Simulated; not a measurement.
**Data sheet: Mg₂Si (DFT)**

Mg₂Si:
```
CELL_PARAMETERS angstrom
      0.00000     3.13003     3.13003
      3.13003     0.00000     3.13003
      3.13003     3.13003     0.00000
ATOMIC_POSITIONS crystal
  Si 0.00000 0.00000 0.00000
  Mg 0.25000 0.25000 0.25000
  Mg 0.75000 0.75000 0.75000
```

Space group Fm-3m (No. 225), fluorite or antifluorite type; conventional cell a = b = c = 6.260 Å, α = β = γ = 90.00°.

Method: the unnamed program at the LDA level (PAW). Geometry: relaxed at this level of theory. Other levels are named where they apply.

### Cell and energy

```yaml
volume_per_atom: 20.44 Å³
density: 2.08 g/cm³
Formation energy from the elements (no fitted shifts): -0.17 eV/atom
```

### Electronic structure

```yaml
band_gap: 0.11 eV (indirect)
valence_band_maximum: at Γ
conduction_band_minimum: at X (3 equivalent valleys)
smallest_direct_gap_on_the_standard_path: 1.99 eV
electron_effective_mass: 0.19, 0.19, 0.58 mₑ (principal values)
Hole effective mass, band 1 of 3 at the edge: 0.34 along [100], 9.3 along [110], 0.95 along [111] (mₑ)
Hole effective mass, band 2 of 3 at the edge: 0.34 along [100], 0.34 along [110], 0.95 along [111] (mₑ)
Hole effective mass, band 3 of 3 at the edge: 0.15 along [100], 0.11 along [110], 0.096 along [111] (mₑ)
```

### Mechanics

```yaml
Bulk modulus (Birch–Murnaghan fit): 59.0 GPa
Pressure derivative B′: 4.0
Elastic constants (relaxed ions, GPa): C11 = 124, C12 = 26.6, C44 = 49.0
mechanical_stability: stable (all eigenvalues of C positive)
hill_bulk_and_shear_moduli: 59.1 and 48.9 GPa
Young's modulus: 115 GPa
Poisson's ratio: 0.18
debye_temperature_from_the_elastic_constants: 582 K
```

### Phonons

```yaml
Highest zone-centre frequency (without LO–TO term): 287 cm^-1
zone_centre_stability: no imaginary mode at Γ
dynamical_stability_on_the_path: stable (no imaginary branch)
zero_point_energy: 42.2 meV/atom
Vibrational entropy at 300 K: 25.6 J/(K·mol of atoms)
```

Measured values beside these (the calculation is for a static lattice, so differences also hold thermal and zero-point effects unless the basis says static lattice):

| quantity | measured | LDA | basis and source |
|---|---|---|---|
| gap (eV) | 0.77 | 0.11 | indirect, Γ–X; temperature not stated; as given in Byungki Ryu, Sungjin Park, Eun-Ae Choi et al., Journal of the Korean Physical Society (2019), arXiv:1905.06140 |
| B₀ (GPa) | 55.0 | 59.0 | temperature not stated; sources disagree; as given in M. Råsander, M. A. Moram, The Journal of Chemical Physics (2015), arXiv:1505.02379 |
| C11 (GPa) | 121 | 124 | temperature not stated; as given in M. Råsander, M. A. Moram, The Journal of Chemical Physics (2015), arXiv:1505.02379 |
| C12 (GPa) | 22.0 | 26.6 | temperature not stated; as given in M. Råsander, M. A. Moram, The Journal of Chemical Physics (2015), arXiv:1505.02379 |
| C44 (GPa) | 46.0 | 49.0 | temperature not stated; as given in M. Råsander, M. A. Moram, The Journal of Chemical Physics (2015), arXiv:1505.02379 |
| ΔH_f (eV/atom) | -0.27 | -0.17 | room temperature; 298 K; as given in Amanda Wang, Ryan Kingsbury, Matthew McDermott et al., Scientific Reports (2021), doi:10.1038/s41598-021-94550-5 |

Symmetry was held in the LDA relaxation. The references are the lowest solids computed at this level, not always the standard phases.

Potentials: the later of the program's two PAW sets.
